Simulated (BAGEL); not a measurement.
# C2H3Cl (SMILES C=CCl): HF/6-31G(d) (density fitting with cc-pvqz-jkfit, spherical functions)

What is the vertical singlet–triplet gap of C2H3Cl at HF/6-31G* (density fitting with cc-pvqz-jkfit, spherical functions)? 

The results are computed with BAGEL 1.2.2.

2 further runs of the same task are left out: 2 set aside as unsound or not needed.

**Experimental background.**

NIST CCCBDB quotes, for the gas: dipole moment 1.45 D.

The results are compared with them further down.

## 1. The structure to begin with

C2H3Cl has 6 atoms, charge 0, and is taken as a singlet. SMILES: `C=CCl`. The shape is that of a PBE0-D4/def2-TZVP optimisation.

Bond lengths: C1–C2 1.320 Å, C2–Cl3 1.721 Å, C1–H4 1.083 Å, C1–H5 1.083 Å, C2–H6 1.083 Å. Angles: C1–C2–Cl3 123.5°, C1–C2–H6 123.6°, Cl3–C2–H6 112.9°, C2–C1–H4 122.1°, C2–C1–H5 119.4°, H4–C1–H5 118.4°.

## 2. The energy at HF/6-31G(d) (density fitting with cc-pvqz-jkfit, spherical functions)

job.json

```json
{ "bagel" : [

{
  "title" : "molecule",
  "basis" : "6-31gs.json",
  "df_basis" : "cc-pvqz-jkfit",
  "angstrom" : true,
  "geometry" : [
    { "atom" : "C", "xyz" : [   -0.461860,    0.202020,   -0.539180 ] },
    { "atom" : "C", "xyz" : [    0.378470,   -0.011560,    0.455830 ] },
    { "atom" : "Cl", "xyz" : [    0.897380,   -1.579540,    0.939640 ] },
    { "atom" : "H", "xyz" : [   -0.883050,   -0.607730,   -1.121290 ] },
    { "atom" : "H", "xyz" : [   -0.744690,    1.217510,   -0.788270 ] },
    { "atom" : "H", "xyz" : [    0.813760,    0.779300,    1.053260 ] }
  ]
},
{ "title" : "hf" },
{ "title" : "print", "file" : "orbitals.molden", "orbitals" : true }

]}
```

The basis set 6-31G* is read from a file made from the Basis Set Exchange's data (not shown).

Started as:

```bash
$ BAGEL_NUM_THREADS=1 BAGEL job.json > job.out
```

The program printed:

```text
* using 1 threads per process

  ===============================================================
  ===============================================================

  *** Geometry ***

  { "atom" : "C", "xyz" : [     -0.872789,      0.381762,     -1.018903 ] },
  { "atom" : "C", "xyz" : [      0.715205,     -0.021845,      0.861394 ] },
  { "atom" : "Cl", "xyz" : [      1.695802,     -2.984898,      1.775662 ] },
  { "atom" : "H", "xyz" : [     -1.668723,     -1.148443,     -2.118931 ] },
  { "atom" : "H", "xyz" : [     -1.407260,      2.300760,     -1.489614 ] },
  { "atom" : "H", "xyz" : [      1.537784,      1.472664,      1.990373 ] },

  Number of auxiliary basis functions:      513

  Since a DF basis is specified, we compute 2- and 3-index integrals:
    o Being stored without compression. Storage requirement is 0.011 GB

  Number of basis functions:       52
  Number of electrons      :       32

    * METHOD: MOLECULE                             0.22

  *** RHF ***

  === Nuclear Repulsion ===
    89.2688569740

      * DIIS with orbital gradients will be used.

  === RHF iteration (6-31gs.json) ===
      0       -536.87400097          0.01536034           0.03
      1       -536.92423476          0.00549061           0.03
      2       -536.93007048          0.00199206           0.03
      3       -536.93113905          0.00050313           0.03
      4       -536.93120718          0.00014228           0.03
      5       -536.93121931          0.00004751           0.03
      6       -536.93122053          0.00001491           0.03
      7       -536.93122064          0.00000399           0.03
      8       -536.93122064          0.00000122           0.03
      9       -536.93122065          0.00000057           0.03
     10       -536.93122065          0.00000019           0.03
     11       -536.93122065          0.00000006           0.03
     12       -536.93122065          0.00000002           0.03
     13       -536.93122065          0.00000000           0.03
    * SCF iteration converged.

    * Permanent dipole moment:
           (    0.241212,    -0.610147,     0.235694) a.u.

    * METHOD: HF                                   0.51

    * METHOD: PRINT                                0.01

  ===============================================================
```

Wall time 0.89 s (1 thread of Arm Neoverse V1, shared host).

## 3. The triplet, same level

hf.json

```json
{ "bagel": [

{
  "title": "molecule",
  "basis": "6-31gs.json",
  "df_basis": "cc-pvqz-jkfit",
  "angstrom": true,
  "geometry": [
    { "atom": "C", "xyz": [   -0.461860,    0.202020,   -0.539180 ] },
    { "atom": "C", "xyz": [    0.378470,   -0.011560,    0.455830 ] },
    { "atom": "Cl", "xyz": [    0.897380,   -1.579540,    0.939640 ] },
    { "atom": "H", "xyz": [   -0.883050,   -0.607730,   -1.121290 ] },
    { "atom": "H", "xyz": [   -0.744690,    1.217510,   -0.788270 ] },
    { "atom": "H", "xyz": [    0.813760,    0.779300,    1.053260 ] }
  ]
},
{ "title": "uhf", "nopen": 2 },
{ "title": "print", "file": "orbitals.molden", "orbitals": true }

]}
```

The basis set 6-31G* is read from a file made from the Basis Set Exchange's data (not shown).

Started as:

```bash
$ BAGEL_NUM_THREADS=1 BAGEL hf.json > hf.out
```

The program printed:

```text
* using 1 threads per process

  ===============================================================
  ===============================================================

  *** Geometry ***

  { "atom" : "C", "xyz" : [     -0.872789,      0.381762,     -1.018903 ] },
  { "atom" : "C", "xyz" : [      0.715205,     -0.021845,      0.861394 ] },
  { "atom" : "Cl", "xyz" : [      1.695802,     -2.984898,      1.775662 ] },
  { "atom" : "H", "xyz" : [     -1.668723,     -1.148443,     -2.118931 ] },
  { "atom" : "H", "xyz" : [     -1.407260,      2.300760,     -1.489614 ] },
  { "atom" : "H", "xyz" : [      1.537784,      1.472664,      1.990373 ] },

  Number of auxiliary basis functions:      513

  Since a DF basis is specified, we compute 2- and 3-index integrals:
    o Being stored without compression. Storage requirement is 0.011 GB

  Number of basis functions:       52
  Number of electrons      :       32

    * METHOD: MOLECULE                             0.22

  *** Open-shell HF ***

  === Nuclear Repulsion ===
    89.2688569740

      * DIIS with orbital gradients will be used.

  === UHF iteration (6-31gs.json) ===
      0       -536.73413080          0.02768215           0.06
      1       -536.79207561          0.00856300           0.06
      2       -536.80148991          0.00379470           0.06
      3       -536.80392150          0.00180827           0.06
      4       -536.80527155          0.00075451           0.06
      5       -536.80561860          0.00029510           0.06
      6       -536.80568028          0.00003560           0.06
      7       -536.80568406          0.00001044           0.06
      8       -536.80568543          0.00000334           0.06
      9       -536.80568585          0.00000206           0.06
     10       -536.80568599          0.00000125           0.06
     11       -536.80568608          0.00000066           0.06
     12       -536.80568609          0.00000019           0.06
     13       -536.80568609          0.00000007           0.06
     14       -536.80568609          0.00000003           0.06
     15       -536.80568609          0.00000001           0.06
     16       -536.80568609          0.00000000           0.06
    * SCF iteration converged.

    * S^2 (UHF) is 2.0238

    * Permanent dipole moment:
           (    0.212952,    -0.594923,     0.202965) a.u.

    * METHOD: UHF                                  1.08

    * METHOD: PRINT                                0.01

  ===============================================================
```

It took 1.4 s on 1 thread of Arm Neoverse V1, shared host.

## 4. Summary of results

Level: HF/6-31G* (density fitting with cc-pvqz-jkfit, spherical functions).

| quantity | value |
| --- | --- |
| singlet: total energy | -536.93122 Eh |
| singlet: dipole moment | 1.77 D |
| singlet: HOMO energy | -10.05 eV |
| singlet: LUMO energy | 4.33 eV |
| singlet: HOMO–LUMO gap | 14.38 eV |
| triplet: total energy | -536.80569 Eh |
| triplet: dipole moment | 1.69 D |
| triplet: ⟨S²⟩ | 2.024 |
| vertical energy of the triplet above the singlet | 3.416 eV |

In words: At this shape the triplet lies 3.42 eV (330 kJ/mol) above the singlet. At HF/6-31G*: Experiment gives 1.45 D for the dipole moment (NIST CCCBDB), so the computed value is 0.32 D (22 %) too high.
